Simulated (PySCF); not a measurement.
# C3H8O (1-propanol) at HF/aug-cc-pVDZ (density fitting with def2-universal-jkfit)

What is the vertical ionisation energy of C3H8O (1-propanol) at HF/aug-cc-pVDZ (density fitting with def2-universal-jkfit)? The job is set up through a Python script.

The results are computed with PySCF 2.14.0.

2 further runs of the same task are left out: 2 set aside as unsound or not needed.

**What is known from experiment.**

The rotational constants of the Aa conformer, in which both the CCCO chain and the hydroxyl group are anti, are $A = 26401.4765 \pm 0.0025$ MHz, $B = 3802.15318 \pm 0.00036$ MHz and $C = 3549.45833 \pm 0.00049$ MHz in the ground state, from a fit of rotational spectra with Watson's A-reduced Hamiltonian in representation I$^r$ [1]. They include zero-point vibrational averaging, which typically puts such constants below those of the equilibrium structure by roughly 1 %, far more than the fitted uncertainties.

The dipole moment of the same conformer was measured through the Stark effect in a supersonic expansion, with a cavity Fourier transform microwave spectrometer; the components are $|\mu_a| = 0.3589 \pm 0.0007$ D and $|\mu_b| = 1.2820 \pm 0.0013$ D, with $\mu_c$ zero, and the total is $1.3312 \pm 0.0013$ D [1]. For the Ga conformer, with a gauche chain, a total of $1.4145 \pm 0.0017$ D is quoted from earlier Stark work [1]. The difference of 0.083 D is one between conformers, so each total needs a calculation at its own geometry.

Sources

[1] "Electric Dipole Moments from Stark Effect in Supersonic Expansion: n-Propanol, n-Butanol, and n-Butyl Cyanide" (2023, doi:10.3390/molecules28041692)

The runs below aren't set against these values.

### Step 1. The molecule

The species is C3H8O (12 atoms), meant as a singlet with charge 0. SMILES: `CCCO`. Geometry: relaxed at PBE0-D4/def2-TZVP. This is one conformer, not always the lowest.

Bond lengths: C1–C2 1.518 Å, C2–C3 1.517 Å, C3–O4 1.414 Å, C1–H5 1.092 Å, C1–H6 1.092 Å, C1–H7 1.094 Å, C2–H8 1.098 Å, C2–H9 1.096 Å, C3–H10 1.094 Å, C3–H11 1.099 Å, O4–H12 0.961 Å. Some angles: C1–C2–C3 113.2°, C2–C3–O4 113.3°, C1–C2–H8 110.1°, C1–C2–H9 110.3°, C3–C2–H8 108.8°, C3–C2–H9 108.2°, C2–C1–H5 110.9°, C2–C1–H6 111.5°, C2–C1–H7 110.9°, C2–C3–H10 109.9°.

### Step 2. The energy at HF/aug-cc-pVDZ (density fitting with def2-universal-jkfit)

The input, calc.py:

```python
from pyscf import gto, scf

system = gto.Mole()
system.atom = '''
C     -1.945851     1.484758     1.112671
C     -0.486416    -0.961304     0.764772
C      2.012558    -0.601122    -0.594319
O      1.739682     0.397031    -3.057577
H     -2.290726     2.399385    -0.703734
H     -3.767925     1.153678     2.023519
H     -0.884959     2.814180     2.286758
H     -1.633101    -2.329654    -0.292341
H     -0.104313    -1.838892     2.601397
H      3.180220     0.765150     0.426889
H      3.059656    -2.393716    -0.639105
H      0.777811    -0.785748    -4.043636
'''
system.unit = 'bohr'
system.charge = 0
system.verbose = 3
system.basis = 'aug-cc-pvdz'
system.max_memory = 1860
system.build()

mf = scf.RHF(system)
mf = mf.density_fit(auxbasis='def2-universal-jkfit')
mf.conv_tol = 1e-10
mf.kernel()
if not mf.converged:
    mf = mf.newton().run(mf.mo_coeff, mf.mo_occ)

e_final = mf.e_tot
print('Final energy', e_final)
```

The run is started by

```console
$ OMP_NUM_THREADS=1 python calc.py
```

What it wrote:

```text
converged SCF energy = -193.143975215636
Final energy -193.14397521563598
```

It took 2.2 s on 1 thread of Arm Neoverse V2, shared host; peak memory 0.2 GiB.

### Step 3. The doublet cation at the same level

The input, run.py:

```python
from pyscf import gto, scf

molecule = gto.M(
    atom='''
C     -1.945851     1.484758     1.112671
C     -0.486416    -0.961304     0.764772
C      2.012558    -0.601122    -0.594319
O      1.739682     0.397031    -3.057577
H     -2.290726     2.399385    -0.703734
H     -3.767925     1.153678     2.023519
H     -0.884959     2.814180     2.286758
H     -1.633101    -2.329654    -0.292341
H     -0.104313    -1.838892     2.601397
H      3.180220     0.765150     0.426889
H      3.059656    -2.393716    -0.639105
H      0.777811    -0.785748    -4.043636
''',
    spin=1,
    max_memory=1860,
    charge=1,
    unit='bohr',
    verbose=3,
    basis='aug-cc-pvdz',
)

mf = scf.UHF(molecule)
mf = mf.density_fit(auxbasis='def2-universal-jkfit')
mf.conv_tol = 1e-10
mf.kernel()
if not mf.converged:
    mf = mf.newton().run(mf.mo_coeff, mf.mo_occ)

etot = mf.e_tot
print('E(%s) = %.9f' % ('HF', etot))
```

The run is started by

```console
$ OMP_NUM_THREADS=1 python run.py
```

What it wrote:

```text
converged SCF energy = -192.798709213259  <S^2> = 0.76246076  2S+1 = 2.0124222
E(HF) = -192.798709213
```

Run time: 7.2 s. Hardware: 1 thread of Arm Neoverse V2, shared host; peak memory 0.24 GiB.

### Step 4. Summary of results

Level: HF/aug-cc-pVDZ (density fitting with def2-universal-jkfit).

| quantity | value |
| --- | --- |
| singlet C3H8O: total energy | -193.14398 Eh |
| singlet C3H8O: dipole moment | 1.78 D |
| singlet C3H8O: HOMO energy | -11.85 eV |
| singlet C3H8O: LUMO energy | 0.96 eV |
| singlet C3H8O: HOMO–LUMO gap | 12.81 eV |
| doublet cation: total energy | -192.79871 Eh |
| doublet cation: HOMO energy (highest over α and β) | -18.29 eV |
| doublet cation: LUMO energy (lowest over α and β) | -6.87 eV |
| doublet cation: ⟨S²⟩ | 0.762 |
| vertical ionisation energy (to the doublet cation) | 9.395 eV |

In words: The vertical ionisation energy comes to 9.40 eV (217 kcal/mol). −ε(HOMO) before ionisation, 11.85 eV, is 2.46 eV above this ionisation energy. Mulliken charges (singlet C3H8O) run from -0.70 on O4 to +0.94 on C3; in a basis this large or diffuse they mean little. Mulliken charges (doublet cation) run from -0.21 on O4 to +0.79 on C3; in a basis this large or diffuse they mean little.
